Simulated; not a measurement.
TaS3:
```
TaS3
1.0
    9.62919     0.00000     0.00000
    0.00000     3.35155     0.00000
   -4.56818     0.00000    14.10748
Ta S
6 18
Direct
  0.47745   0.75000   0.11807
  0.52255   0.25000   0.88193
  0.10635   0.75000   0.79754
  0.89365   0.25000   0.20246
  0.15914   0.75000   0.45901
  0.84086   0.25000   0.54099
  0.37389   0.75000   0.93584
  0.62611   0.25000   0.06416
  0.72561   0.75000   0.90004
  0.27439   0.25000   0.09996
  0.56415   0.75000   0.76686
  0.43585   0.25000   0.23314
  0.91400   0.75000   0.08552
  0.08600   0.25000   0.91448
  0.09222   0.75000   0.27713
  0.90778   0.25000   0.72287
  0.72959   0.75000   0.24598
  0.27041   0.25000   0.75402
  0.66331   0.75000   0.56828
  0.33669   0.25000   0.43172
  0.03933   0.75000   0.59342
  0.96067   0.25000   0.40658
  0.67621   0.75000   0.43148
  0.32379   0.25000   0.56852
```

Relaxed with r²SCAN+D4. Special points in fractions of this cell's reciprocal vectors: Γ (0.000, 0.000, 0.000); Z (0.000, 0.500, 0.000); D (0.000, 0.500, 0.500); B (0.000, 0.000, 0.500); A (-0.500, 0.000, 0.500); E (-0.500, 0.500, 0.500); C2 (-0.500, 0.500, 0.000); Y2 (-0.500, 0.000, 0.000).

**Question.** List the band energies nearest the Fermi level at these points for plane-wave PAW r²SCAN+D4 with spin–orbit coupling.

**Answer.** In eV from the Fermi level; about four levels below and three above (degenerate sets whole), none deeper than 8.9 eV; points with the same levels are listed once.

| k | below | above |
|---|---|---|
| Γ | -0.62 -0.62 -0.44 -0.44 | 0.12 0.12 0.64 0.64 |
| Z | -1.28 -1.28 -1.28 -1.28 | 1.02 1.02 1.02 1.02 |
| D | -1.30 -1.30 -1.30 -1.30 | 0.99 0.99 0.99 0.99 |
| B | -0.62 -0.62 -0.43 -0.43 | 0.26 0.26 0.62 0.62 |
| A | -0.45 -0.45 -0.39 -0.39 | 0.32 0.32 0.48 0.48 |
| E | -1.34 -1.34 -1.34 -1.34 | 0.95 0.95 0.95 0.95 |
| C2 | -1.37 -1.37 -1.37 -1.37 | 0.92 0.92 0.92 0.92 |
| Y2 | -0.50 -0.50 -0.39 -0.39 | 0.47 0.47 0.49 0.49 |

Space group P2_1/m. The first step of the workflow began from a Materials Project structure, measured or hypothetical; the Crystallography Open Database files this formula in space group No. 11, but the cells were not matched. Its standing as an ambient phase is unchecked. Symmetry was held in the r²SCAN+D4 relaxation; its stability against distortions is not shown here. The run is not spin-polarised. It gives a metal: bands cross the Fermi level away from the listed points, so the gaps at these points are not a band gap of the crystal. The measured gap is 0.18 eV (Peierls (charge-density-wave) gap 2Δ*, photoconduction spectrum; not a band gap of the undistorted cell; 0 K or low temperature; as given in V.E. Minakova, V.F. Nasretdinova, S.V. Zaitsev-Zotov, Physica B Condensed Matter (2014), arXiv:1411.0167); it may belong to the orthorhombic polymorph, and a calculation on this undistorted cell can't be tested against it.

Potentials: the later of the program's two PAW sets.
